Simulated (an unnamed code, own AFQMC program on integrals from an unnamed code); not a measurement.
# C₂H₅ (doublet): AFQMC on the coupled-cluster ladder as a free ligand, def2-TZVP

How near does AFQMC come to the top of the ladder for C₂H₅ (doublet)?

The runs use the unnamed code, Gaussian basis, and an in-house AFQMC program on its integrals; all values are calculated; def2-TZVP, frozen cores.

The runs, in order: PBE (unrestricted); CCSD(T) on UHF; r2SCAN (unrestricted); PBE0 (unrestricted); B3LYP (unrestricted); wB97M-V (unrestricted); B2PLYP (unrestricted); Phaseless AFQMC, CISD trial on UHF; Phaseless AFQMC, single-determinant trial on UHF; Free-projection AFQMC, CISD trial on UHF.

### Step 1. The system

The geometry is a PBE0/def2-SVP stationary point (not a proven minimum).

7 atoms, charge 0, spin multiplicity 2.

Atoms are counted from 1 here; the program's logs count them from 0.

Bond lengths: C1–C2 1.482 Å, C1–H3 1.102 Å, C1–H4 1.110 Å, C1–H5 1.102 Å, C2–H6 1.093 Å, C2–H7 1.093 Å. Angles: C2–C1–H3 112.0°, C2–C1–H4 112.1°, C2–C1–H5 112.1°, H3–C1–H4 106.1°, H3–C1–H5 108.0°, H4–C1–H5 106.1°, C1–C2–H6 121.0°, C1–C2–H7 121.0°, H6–C2–H7 117.4°.

### Step 2. PBE (unrestricted)

File in.yaml:

```yaml
crystal:
  periodic: [false, false, false]
  atoms:
    - {symbol: C, position_ang: [-1.322056, 1.572190, 0.773476]}
    - {symbol: C, position_ang: [-0.912196, 0.341563, 1.489860]}
    - {symbol: H, position_ang: [-1.875779, 1.346465, -0.152043]}
    - {symbol: H, position_ang: [-1.993461, 2.207877, 1.387329]}
    - {symbol: H, position_ang: [-0.459141, 2.204211, 0.509029]}
    - {symbol: H, position_ang: [-0.054538, 0.343994, 2.167421]}
    - {symbol: H, position_ang: [-1.543729, -0.550500, 1.482229]}
basis:
  gaussian: {orbitals: def2-TZVP}
magnetization: {spin_polarized: true, initial_magnetization: 1}
hamiltonian: {xc: {name: PBE}}
output: {orbitals: {seedname: orbitals}}
```

On the command line:

```bash
dft run in.yaml --threads 1 --pin off --events-out ev --progress --plain --max-ram 5120MiB --backend cpu
```

The log of the run:

```text
Functional definition: PBE
  name "PBE"
  cite "Perdew, Burke & Ernzerhof, Phys. Rev. Lett. 77, 3865 (1996) doi:10.1103/PhysRevLett.77.3865"
  parent pbe
  parameter kappa = 0.804
  parameter beta = 0.06672455060314922
  exchange = pbe_x(kappa = kappa, mu = beta*pi^2/3)
  correlation = pbe_c(beta = beta)
580 factors; their error is unknown
mean field evaluation 1: about -2142.8280 eV, gradient 4.2e1 eV
mean field evaluation 2: about -2130.9517 eV, gradient 6.0e1 eV
mean field evaluation 4: about -2151.4591 eV, gradient 1.8e0 eV
mean field evaluation 8: about -2151.4504 eV, gradient 5.0e-2 eV
mean field -2151.45043358 eV, -79.0643451284 hartree, gradient 4.5e-5 eV, S^2 0.753765; 0 other end points of the search recorded, 0 dependent functions left out
reference -2151.45046712 eV, -79.0643463613 hartree; 9, 8 occupied and 83, 84 virtual orbitals, 580 factors
Total energy: -2151.45046712 eV, -79.0643463613 hartree
```

It took 2.5 s on 1 thread of AMD EPYC 7R13 (Zen 3), shared host; peak memory 1.5 GiB.

From the report: ⟨S²⟩ of the determinant 0.754 (pure doublet: 0.75).

### Step 3. CCSD(T) on UHF

in.yaml, as its differences from that of step 2:

```diff
@@ -13,3 +13,2 @@
 magnetization: {spin_polarized: true, initial_magnetization: 1}
-hamiltonian: {xc: {name: PBE}}
-output: {orbitals: {seedname: orbitals}}
+correlation: {method: ccsd_t, electrons: outside_noble_gas, hamiltonian_folder: ham}
```

On the command line:

```bash
dft run in.yaml --threads 1 --pin off --events-out ev --progress --plain --max-ram 15360MiB --backend cuda --devices 0, --max-vram 18GiB
```

The log of the run (excerpt; [...] marks lines left out):

```text
Functional definition: HF
  name "HF"
  cite "Fock, Z. Phys. 61, 126 (1930) doi:10.1007/BF01340294"
  parent pbe
[...]
642 factors; integrals over basis functions are off by at most 1.1e-3 eV
[...]
mean field -2139.56306006 eV, -78.6274922091 hartree, gradient 2.2e-6 eV, S^2 0.763805; 0 other end points of the search recorded, 0 dependent functions left out
2 core orbitals not correlated: weight in the atoms' cores, before any rotation towards them, 1.000 or more for the frozen orbitals, at most 0.000 for the correlated occupied ones
reference -2139.56306006 eV, -78.6274922091 hartree; 7, 6 occupied and 83, 84 virtual orbitals, 642 factors
second order -8.61995826 eV of doubles, -0.00000000 eV of singles
cycle   1  -9.26379987 eV  change   -6.4e-1 eV  update   5.9e-2
[...]
cycle   9  -9.55194840 eV  change    8.2e-6 eV  update   1.3e-5
perturbative correction -0.30854040 eV, -0.0113386506 hartree
Total energy: -2149.42354886 eV, -78.9898584889 hartree
```

It took 3.5 s on 1 × NVIDIA H100 80GB HBM3 with 1 thread of AMD EPYC 7R13 (Zen 3), shared host; peak host memory 1.5 GiB.

From the report: ⟨S²⟩ of the determinant 0.764 (pure doublet: 0.75); correlation -9.8605 eV; T1 0.011; largest double amplitude 0.03.

This run also writes the integrals to the folder ham.

### Step 4. r2SCAN (unrestricted)

in.yaml, as its differences from that of step 3:

```diff
@@ -13,2 +13,2 @@
 magnetization: {spin_polarized: true, initial_magnetization: 1}
-correlation: {method: ccsd_t, electrons: outside_noble_gas, hamiltonian_folder: ham}
+hamiltonian: {xc: {name: r2SCAN}}
```

On the command line:

```bash
dft run in.yaml --threads 1 --pin off --events-out ev --progress --plain --max-ram 5120MiB --backend cpu
```

The log of the run:

```text
Functional definition: r2SCAN
  name "r2SCAN"
  cite "Furness, Kaplan, Ning, Perdew & Sun, J. Phys. Chem. Lett. 11, 8208 (2020) doi:10.1021/acs.jpclett.0c02405"
  cite "Furness, Kaplan, Ning, Perdew & Sun, J. Phys. Chem. Lett. 11, 9248 (2020) doi:10.1021/acs.jpclett.0c03077"
  parent r2scan
  parameter k0 = 0.174
  parameter k1 = 0.065
  parameter a1 = 4.9479
  exchange = r2scan_x(k0 = k0, k1 = k1, a1 = a1)
  correlation = r2scan_c
580 factors; their error is unknown
mean field evaluation 1: about -2146.3601 eV, gradient 3.8e1 eV
mean field evaluation 2: about -2141.8642 eV, gradient 4.7e1 eV
mean field evaluation 4: about -2153.3524 eV, gradient 7.6e-1 eV
mean field evaluation 8: about -2153.3583 eV, gradient 1.8e-2 eV
mean field evaluation 16: about -2153.3343 eV, gradient 3.9e-5 eV
mean field -2153.33431569 eV, -79.1335765193 hartree, gradient 4.1e-5 eV, S^2 0.757131; 0 other end points of the search recorded, 0 dependent functions left out
reference -2153.33432657 eV, -79.1335769188 hartree; 9, 8 occupied and 83, 84 virtual orbitals, 580 factors
Total energy: -2153.33432657 eV, -79.1335769188 hartree
```

Run time: 4.8 s. Hardware: 1 thread of AMD EPYC 7R13 (Zen 3), shared host; peak memory 1.5 GiB.

From the report: ⟨S²⟩ of the determinant 0.757 (pure doublet: 0.75).

### Step 5. PBE0 (unrestricted)

in.yaml, as its differences from that of step 4:

```diff
@@ -13,2 +13,3 @@
 magnetization: {spin_polarized: true, initial_magnetization: 1}
-hamiltonian: {xc: {name: r2SCAN}}
+hamiltonian: {xc: {name: PBE0}}
+output: {orbitals: {seedname: orbitals}}
```

The command is unchanged.

The log of the run:

```text
Functional definition: PBE0
  name "PBE0"
  cite "Adamo & Barone, J. Chem. Phys. 110, 6158 (1999) doi:10.1063/1.478522"
  cite "Perdew, Burke & Ernzerhof, Phys. Rev. Lett. 77, 3865 (1996) doi:10.1103/PhysRevLett.77.3865"
  parent pbe
  parameter a = 0.25
  parameter kappa = 0.804
  parameter beta = 0.06672455060314922
  exchange = (1 - a)*pbe_x(kappa = kappa, mu = beta*pi^2/3) + a*exact_x
  correlation = pbe_c(beta = beta)
580 factors; their error is unknown
mean field evaluation 1: about -2146.7685 eV, gradient 3.3e1 eV
mean field evaluation 2: about -2145.5474 eV, gradient 3.5e1 eV
mean field evaluation 4: about -2151.9425 eV, gradient 3.8e-1 eV
mean field evaluation 8: about -2151.9332 eV, gradient 2.6e-1 eV
mean field evaluation 16: about -2151.9334 eV, gradient 3.9e-5 eV
mean field -2151.93341162 eV, -79.0820942443 hartree, gradient 3.9e-5 eV, S^2 0.755114; 0 other end points of the search recorded, 0 dependent functions left out
reference -2151.93343611 eV, -79.0820951443 hartree; 9, 8 occupied and 83, 84 virtual orbitals, 580 factors
Total energy: -2151.93343611 eV, -79.0820951443 hartree
```

Wall time 3.2 s (1 thread of AMD EPYC 7R13 (Zen 3), shared host); peak memory 1.8 GiB.

From the report: ⟨S²⟩ of the determinant 0.755 (pure doublet: 0.75).

### Step 6. B3LYP (unrestricted)

in.yaml, as its differences from that of step 5:

```diff
@@ -13,3 +13,2 @@
 magnetization: {spin_polarized: true, initial_magnetization: 1}
-hamiltonian: {xc: {name: PBE0}}
-output: {orbitals: {seedname: orbitals}}
+hamiltonian: {xc: {name: B3LYP}}
```

Launched as before.

The log of the run (excerpt; [...] marks lines left out):

```text
Functional definition: B3LYP
  name "B3LYP"
  cite "Stephens, Devlin, Chabalowski & Frisch, J. Phys. Chem. 98, 11623 (1994) doi:10.1021/j100096a001"
  cite "Becke, Phys. Rev. A 38, 3098 (1988) doi:10.1103/PhysRevA.38.3098"
  cite "Lee, Yang & Parr, Phys. Rev. B 37, 785 (1988) doi:10.1103/PhysRevB.37.785"
  cite "Vosko, Wilk & Nusair, Can. J. Phys. 58, 1200 (1980) doi:10.1139/p80-159"
[...]
580 factors; their error is unknown
[...]
mean field -2154.93023599 eV, -79.1922255084 hartree, gradient 2.9e-5 eV, S^2 0.754088; 0 other end points of the search recorded, 0 dependent functions left out
reference -2154.93045308 eV, -79.1922334863 hartree; 9, 8 occupied and 83, 84 virtual orbitals, 580 factors
Total energy: -2154.93045308 eV, -79.1922334863 hartree
```

Wall time 3.6 s (1 thread of AMD EPYC 7R13 (Zen 3), shared host); peak memory 1.8 GiB.

From the report: ⟨S²⟩ of the determinant 0.754 (pure doublet: 0.75).

### Step 7. wB97M-V (unrestricted)

in.yaml, as its differences from that of step 6:

```diff
@@ -13,2 +13,3 @@
 magnetization: {spin_polarized: true, initial_magnetization: 1}
-hamiltonian: {xc: {name: B3LYP}}
+hamiltonian: {xc: {name: wB97M-V}}
+output: {orbitals: {seedname: orbitals}}
```

Launched as before.

The log of the run (excerpt; [...] marks lines left out):

```text
Functional definition: wB97M-V
  name "wB97M-V"
  cite "Mardirossian & Head-Gordon, J. Chem. Phys. 144, 214110 (2016) doi:10.1063/1.4952647"
  cite "Becke, J. Chem. Phys. 107, 8554 (1997) doi:10.1063/1.475007"
  cite "Vydrov & Van Voorhis, J. Chem. Phys. 133, 244103 (2010) doi:10.1063/1.3521275"
  # Of w^i u^j: cxij and so on, Table III.
[...]
  gx(w, u) = 1 - cx + cx01*u + cx10*w
  gss(w, u) = css00 + css04*u^4 + css10*w + css20*w^2 + css43*w^4*u^3
  gos(w, u) = cos00 + cos10*w + (cos20 + cos21*u)*w^2 + (cos60 + cos61*u)*w^6
[...]
      + integral(e_c_pw_mod_opposite_spin*gos(b97_w_opposite, b97_u_opposite)) + vv10(b, c)
580 factors; their error is unknown
183 factors; integrals over basis functions are off by at most 1.3e-5 eV
[...]
mean field -2153.09006460 eV, -79.1246004570 hartree, gradient 7.7e-5 eV, S^2 0.753589; 0 other end points of the search recorded, 0 dependent functions left out
reference -2153.09010222 eV, -79.1246018395 hartree; 9, 8 occupied and 83, 84 virtual orbitals, 580 factors
Total energy: -2153.09010222 eV, -79.1246018395 hartree
```

It took 8.5 s on 1 thread of AMD EPYC 7R13 (Zen 3), shared host; peak memory 1.8 GiB.

From the report: ⟨S²⟩ of the determinant 0.754 (pure doublet: 0.75).

### Step 8. B2PLYP (unrestricted)

in.yaml, as its differences from that of step 7:

```diff
@@ -13,3 +13,3 @@
 magnetization: {spin_polarized: true, initial_magnetization: 1}
-hamiltonian: {xc: {name: wB97M-V}}
-output: {orbitals: {seedname: orbitals}}
+hamiltonian: {xc: {name: B2PLYP}}
+correlation: {electrons: outside_noble_gas}
```

Launched as before.

The log of the run (excerpt; [...] marks lines left out):

```text
Functional definition: B2PLYP
  name "B2PLYP"
  cite "Grimme, J. Chem. Phys. 124, 034108 (2006) doi:10.1063/1.2148954"
  cite "Becke, Phys. Rev. A 38, 3098 (1988) doi:10.1103/PhysRevA.38.3098"
  cite "Lee, Yang & Parr, Phys. Rev. B 37, 785 (1988) doi:10.1103/PhysRevB.37.785"
[...]
642 factors; integrals over basis functions are off by at most 1.1e-3 eV
[...]
mean field -2149.55141804 eV, -78.9945575947 hartree, gradient 4.4e-6 eV, S^2 0.756870; 0 other end points of the search recorded, 0 dependent functions left out
2 core orbitals not correlated: weight in the atoms' cores, before any rotation towards them, 1.000 or more for the frozen orbitals, at most 0.000 for the correlated occupied ones
reference -2149.55155425 eV, -78.9945626002 hartree; 7, 6 occupied and 83, 84 virtual orbitals, 642 factors
second order -10.45510047 eV of doubles, -0.00000000 eV of singles
Total energy: -2152.37443137 eV, -79.0983014211 hartree
```

Run time: 4.7 s. Hardware: 1 thread of AMD EPYC 7R13 (Zen 3), shared host; peak memory 1.8 GiB.

From the report: ⟨S²⟩ of the determinant 0.757 (pure doublet: 0.75).

### Step 9. Phaseless AFQMC, CISD trial on UHF

It reads the integrals that the CCSD(T) run on this determinant wrote.

On the command line:

```bash
afqmc ham --method phaseless --trial cisd --walkers 1300 --populations 20 --least-time 60 --time-step 0.005 --steps-per-block 50 --equilibration-blocks 28 --max-blocks 4000 --target-error 0.00013 --factor-cut 1e-05 --start spin_pure --seed 9243 --release-times 0.24,0.5,1,1.5 --release-step 0.02 --release-every 3 --taylor-order 6
```

The log of the run:

```text
orbitals 90  electrons 7 6  factors 642 of 642
reference energy -78.62749221 Eh
CCSD correlation -0.35102781 Eh in 11 cycles, weight of the determinant in the CISD state 0.8822
energy of the start -78.977857 Eh
 block  time / (1/Eh)  mean weight  energy / Eh
     1     0.250  1.0000  -78.974088
     2     0.500  1.0001  -78.978335
     3     0.750  0.9994  -78.983918
     4     1.000  0.9999  -78.986470
     5     1.250  1.0004  -78.988021
     6     1.500  0.9995  -78.989691
     7     1.750  0.9998  -78.989896
     8     2.000  1.0001  -78.989018
     9     2.250  0.9996  -78.988465
    10     2.500  1.0003  -78.990221
    13     3.250  0.9993  -78.991067
    19     4.750  0.9997  -78.993489
    25     6.250  0.9993  -78.990160
    31     7.750  1.0001  -78.989128
    37     9.250  1.0006  -78.991938
    43    10.750  1.0008  -78.991354
    49    12.250  0.9997  -78.988533
    55    13.750  1.0003  -78.991500
    61    15.250  0.9998  -78.990431
    67    16.750  1.0003  -78.990456
    73    18.250  0.9996  -78.990034
    79    19.750  0.9998  -78.991083
    85    21.250  0.9999  -78.990437
    91    22.750  1.0003  -78.991062
    97    24.250  0.9997  -78.990149
   103    25.750  0.9998  -78.990550
   109    27.250  0.9994  -78.992036
   115    28.750  0.9987  -78.993274
   121    30.250  1.0001  -78.989793
   127    31.750  0.9994  -78.990508
   133    33.250  0.9995  -78.990412
   139    34.750  0.9992  -78.993080
   145    36.250  1.0009  -78.990428
   151    37.750  1.0008  -78.989529
   157    39.250  0.9997  -78.992539
   163    40.750  1.0000  -78.990669
   169    42.250  1.0001  -78.990145
   175    43.750  1.0005  -78.989896
   181    45.250  1.0010  -78.990948
   187    46.750  0.9998  -78.991310
   193    48.250  1.0000  -78.990772
   199    49.750  1.0000  -78.989375
   205    51.250  1.0003  -78.989970
   211    52.750  0.9998  -78.989783
   217    54.250  1.0007  -78.991782
   223    55.750  0.9998  -78.992236
   229    57.250  1.0000  -78.993409
   235    58.750  1.0006  -78.989445
   241    60.250  0.9997  -78.990725
   247    61.750  1.0006  -78.991078
   253    63.250  0.9996  -78.990047
   259    64.750  1.0004  -78.990040
   265    66.250  1.0009  -78.991267
error from the spread of 20 populations
released: time / (1/Eh)  energy / Eh  error  mean overlap
  0.24  -78.990715  0.000116  1.0016
  0.50  -78.990890  0.000108  1.0015
  1.00  -78.990929  0.000139  0.9983
  1.50  -78.991019  0.000145  0.9938
energy -78.990691 +/- 0.000127 Eh
```

Hardware: 1 × NVIDIA H100 80GB HBM3 with 2 threads of AMD EPYC 7R13 (Zen 3), shared host.

Energy -2149.4462 ± 0.0034 eV. Caveats: constraint bias not in the error.

### Step 10. Phaseless AFQMC, single-determinant trial on UHF

It reads the integrals that the CCSD(T) run on this determinant wrote.

On the command line:

```bash
afqmc ham --method phaseless --trial hf --walkers 1300 --populations 20 --least-time 40 --time-step 0.005 --steps-per-block 20 --equilibration-blocks 112 --max-blocks 4000 --target-error 0.00063 --factor-cut 1e-05 --start spin_pure --seed 4874 --taylor-order 6
```

The log of the run:

```text
orbitals 90  electrons 7 6  factors 642 of 642
reference energy -78.62749221 Eh
CCSD correlation -0.35102781 Eh in 11 cycles, weight of the determinant in the CISD state 0.8822
energy of the start -78.627885 Eh
 block  time / (1/Eh)  mean weight  energy / Eh
     1     0.100  1.0018  -78.728273
     2     0.200  1.0033  -78.791910
     3     0.300  1.0024  -78.838921
     4     0.400  1.0022  -78.868170
     5     0.500  1.0017  -78.896443
     6     0.600  1.0011  -78.910600
     7     0.700  1.0006  -78.923534
     8     0.800  1.0003  -78.935936
     9     0.900  0.9999  -78.948316
    10     1.000  1.0008  -78.958454
    24     2.400  0.9999  -78.982499
    47     4.700  1.0007  -78.990526
    70     7.000  0.9999  -78.995072
    93     9.300  1.0005  -79.009694
   116    11.600  0.9998  -78.985724
   139    13.900  0.9999  -78.996781
   162    16.200  1.0002  -78.997053
   185    18.500  0.9992  -78.993978
   208    20.800  1.0008  -78.990562
   231    23.100  1.0003  -78.997291
   254    25.400  1.0000  -78.987747
   277    27.700  0.9998  -78.997092
   300    30.000  1.0000  -78.989789
   323    32.300  0.9992  -78.986042
   346    34.600  0.9999  -78.998674
   369    36.900  0.9998  -78.999308
   392    39.200  0.9997  -78.997403
   415    41.500  0.9997  -78.990935
   438    43.800  1.0000  -78.989092
   461    46.100  1.0003  -78.988697
   484    48.400  0.9994  -78.981936
   507    50.700  1.0005  -78.988674
   530    53.000  1.0004  -79.003964
   553    55.300  1.0001  -78.978489
   576    57.600  1.0004  -78.998743
   599    59.900  1.0002  -78.994433
   622    62.200  1.0005  -78.997915
   645    64.500  0.9996  -78.997019
   668    66.800  1.0003  -78.987050
   691    69.100  1.0000  -78.980951
   714    71.400  0.9988  -78.986677
   737    73.700  1.0001  -78.997873
   760    76.000  0.9997  -78.999760
   783    78.300  0.9999  -78.995099
   806    80.600  0.9999  -78.986863
   829    82.900  1.0006  -78.983914
   852    85.200  0.9999  -78.995996
   875    87.500  1.0002  -78.992413
   898    89.800  1.0000  -78.988864
   921    92.100  0.9997  -78.996064
error from the spread of 20 populations
energy -78.992452 +/- 0.000618 Eh
```

Energy -2149.4941 ± 0.0168 eV. Caveats: constraint bias not in the error.

### Step 11. Free-projection AFQMC, CISD trial on UHF

It reads the integrals that the CCSD(T) run on this determinant wrote.

On the command line:

```bash
afqmc ham --method free --trial cisd --walkers 1300 --time-step 0.03 --max-blocks 4000 --target-error 0.00025 --factor-cut 1e-05 --seed 9448 --times 0,0.21,0.42,0.81,1.2,1.8,2.4,3 --taylor-order 8
```

The log of the run:

```text
orbitals 90  electrons 7 6  factors 642 of 642
reference energy -78.62749221 Eh
CCSD correlation -0.35102781 Eh in 11 cycles, weight of the determinant in the CISD state 0.8822
repeat  energy at the last time / Eh  error
    10  -78.991763  0.000561
    20  -78.991381  0.000386
    30  -78.991128  0.000375
    40  -78.990977  0.000301
    50  -78.990722  0.000265
    60  -78.990881  0.000243
time / (1/Eh)  energy / Eh  error  mean overlap
  0.00  -78.978557  0.000051  1.1337
  0.21  -78.985840  0.000069  1.1328
  0.42  -78.988502  0.000074  1.1296
  0.81  -78.990191  0.000088  1.1292
  1.20  -78.990763  0.000106  1.1252
  1.80  -78.990952  0.000153  1.1218
  2.40  -78.991209  0.000206  1.1210
  3.00  -78.990891  0.000239  1.1199
energy -78.990891 +/- 0.000239 Eh
```

Energy -2149.4516 ± 0.0065 eV. Caveats: remainder of the start not in the error.

### Step 12. AFQMC on the ladder

On the UHF determinant, counted from CCSD(T) (a yardstick, not exact):

```csv
level,energy (eV),from CCSD(T) (kcal/mol),statistical error (kcal/mol)
HF,-2139.5631,+227.39,
MP2,-2148.1830,+28.61,
CCSD,-2149.1150,+7.12,
CCSD(T),-2149.4235,0.00,
"Phaseless AFQMC, CISD trial, step 0.005, 1300 walkers",-2149.4462,-0.52,0.08
"Phaseless AFQMC, single-determinant trial, step 0.005, 1300 walkers",-2149.4941,-1.63,0.39
"Free-projection AFQMC, CISD trial, step 0.03, 1300 walkers",-2149.4516,-0.65,0.15
```

The functionals' totals stand on their own zeros and serve differences with other points: PBE -2151.450 eV; r2SCAN -2153.334 eV; PBE0 -2151.933 eV; B3LYP -2154.930 eV; wB97M-V -2153.090 eV; B2PLYP -2152.374 eV.

### Step 13. Summary of results

| quantity | value |
| --- | --- |
| Phaseless AFQMC, CISD trial on UHF from CCSD(T) | -0.52 ± 0.08 kcal/mol |
| Phaseless AFQMC, single-determinant trial on UHF from CCSD(T) | -1.63 ± 0.39 kcal/mol |
| Free-projection AFQMC, CISD trial on UHF from CCSD(T) | -0.65 ± 0.15 kcal/mol |

On UHF the phaseless walk with the CISD trial lies -0.52 kcal/mol from CCSD(T), 7 times its error bar. Free projection has no constraint; it gives -0.65 ± 0.15 kcal/mol. Error bars are statistical and leave out the constraint, the time step and what remains of the start.
